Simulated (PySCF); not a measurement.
H4Si, charge -1, doublet, at the geometry of the source list (a state made from the parent by changing its charge; the spin is typed, not shown lowest) (in this run its highest filled SCF level lies above zero, so its values depend strongly on the basis, on diffuse functions most of all), with bond 5-1 at 2.0 times its length; CAMB3LYP/6-31G in PySCF.

The PySCF input:
```python
from pyscf import gto, scf, dft

mol = gto.M(
    atom='''
Si    0.00000000   -0.00000000   -0.00000000
H    -0.16690000    1.20690000   -0.80490000
H    -0.73390000    0.14590000    1.25400000
H     1.41760000   -0.20200000    0.28630000
H    -1.03360000   -2.30180000   -1.47080000
''',
    basis='6-31g',
    charge=-1,
    spin=1,
    verbose=4,
)

mf = dft.UKS(mol)
mf.xc = 'camb3lyp'
mf.init_guess = 'atom'
mf.kernel()
```

It wrote (shortened):

```
PySCF version 2.14.0

[INPUT] verbose = 4
[INPUT] num. atoms = 5
[INPUT] num. electrons = 19
[INPUT] charge = -1
[INPUT] spin (= nelec alpha-beta = 2S) = 1
[INPUT] symmetry False subgroup None
[INPUT] Mole.unit = angstrom
[INPUT] Symbol           X                Y                Z      unit          X                Y                Z       unit  Magmom
[INPUT]  1 Si     0.000000000000   0.000000000000   0.000000000000 AA    0.000000000000   0.000000000000   0.000000000000 Bohr   0.0
[INPUT]  2 H     -0.166900000000   1.206900000000  -0.804900000000 AA   -0.315395290190   2.280710459738  -1.521040557662 Bohr   0.0
[INPUT]  3 H     -0.733900000000   0.145900000000   1.254000000000 AA   -1.386870002818   0.275711041574   2.369716560205 Bohr   0.0
[INPUT]  4 H      1.417600000000  -0.202000000000   0.286300000000 AA    2.678875754183  -0.381724677162   0.541028589463 Bohr   0.0
[INPUT]  5 H     -1.033600000000  -2.301800000000  -1.470800000000 AA   -1.953220922350  -4.349771593524  -2.779409184010 Bohr   0.0

nuclear repulsion = 18.8545307076013
number of shells = 15
number of NR pGTOs = 62
number of NR cGTOs = 21
basis = 6-31g
ecp = {}

******** <class 'pyscf.dft.uks.UKS'> ********
method = UKS
initial guess = atom
damping factor = 0
level_shift factor = 0
DIIS = <class 'pyscf.scf.diis.CDIIS'>
diis_start_cycle = 1
diis_space = 8
diis_damp = 0
SCF conv_tol = 1e-09
SCF conv_tol_grad = None
SCF max_cycles = 50
direct_scf = True
direct_scf_tol = 1e-13
number electrons alpha = 10  beta = 9
XC library pyscf.dft.libxc version 7.1.2
    S. Lehtola, C. Steigemann, M. J. T. Oliveira, and M. A. L. Marques,  SoftwareX 7, 1–5 (2018)
XC functionals = camb3lyp
    T. Yanai, D. P. Tew, and N. C. Handy,  Chem. Phys. Lett. 393, 51 (2004)
radial grids:
    Treutler-Ahlrichs [JCP 102, 346 (1995); DOI:10.1063/1.469408] (M4) radial grids

becke partition: Becke, JCP 88, 2547 (1988); DOI:10.1063/1.454033
pruning grids: <function nwchem_prune>
grids dens level: 3
symmetrized grids: False
atomic radii adjust function: <function treutler_atomic_radii_adjust>
small_rho_cutoff = 0
Set gradient conv threshold to 3.16228e-05
Spherically averaged atomic HF for {'H', 'Si'}

******** <class 'pyscf.scf.atom_hf.AtomSphAverageRHF'> ********
method = AtomSphAverageRHF
initial guess = minao
damping factor = 0
level_shift factor = 0
DIIS = <class 'pyscf.scf.diis.CDIIS'>
diis_start_cycle = 1
diis_space = 8
diis_damp = 0
SCF conv_tol = 1e-09
SCF conv_tol_grad = None
SCF max_cycles = 50
direct_scf = True
direct_scf_tol = 1e-13
atom = Si
Set gradient conv threshold to 3.16228e-05
Initial guess from minao.
init E= -288.57530654396
cycle= 1 E= -288.605198930311  delta_E= -0.0299  |g|=    0  |ddm|= 0.447
cycle= 2 E= -288.606010821996  delta_E= -0.000812  |g|=    0  |ddm|= 0.109
cycle= 3 E= -288.606043248808  delta_E= -3.24e-05  |g|=    0  |ddm|= 0.0135
cycle= 4 E= -288.606044263014  delta_E= -1.01e-06  |g|=    0  |ddm|= 0.0057
cycle= 5 E= -288.606044263913  delta_E= -8.99e-10  |g|=    0  |ddm|= 0.000111
Extra cycle  E= -288.606044263914  delta_E= -2.27e-13  |g|=    0  |ddm|= 1.78e-06
Atomic HF for atom  Si  converged. SCF energy = -288.606044263914

******** 1 electron system ********
Atomic HF for atom  H  converged. SCF energy = -0.49823291072907

tot grids = 58416
init E= -291.498341169354

cycle= 1 E= -291.688839696133  delta_E= -0.19  |g|= 0.135  |ddm|= 1.29
cycle= 2 E= -291.712843508725  delta_E= -0.024  |g|= 0.0417  |ddm|= 0.46
cycle= 3 E= -291.714839043189  delta_E= -0.002  |g|= 0.0166  |ddm|= 0.102
cycle= 4 E= -291.715323223095  delta_E= -0.000484  |g|= 0.00656  |ddm|= 0.0574
cycle= 5 E= -291.715504562735  delta_E= -0.000181  |g|= 0.00245  |ddm|= 0.0389
cycle= 6 E= -291.715523196126  delta_E= -1.86e-05  |g|= 0.000513  |ddm|= 0.0166
cycle= 7 E= -291.71552431153  delta_E= -1.12e-06  |g|= 9.2e-05  |ddm|= 0.00499
cycle= 8 E= -291.715524333263  delta_E= -2.17e-08  |g|= 2.08e-05  |ddm|= 0.000655
cycle= 9 E= -291.715524334245  delta_E= -9.81e-10  |g|= 5.38e-06  |ddm|= 8.24e-05
Extra cycle  E= -291.715524334302  delta_E= -5.78e-11  |g|= 2.36e-06  |ddm|= 1.79e-05
converged SCF energy = -291.715524334302  <S^2> = 0.7567792  2S+1 = 2.0067677
```
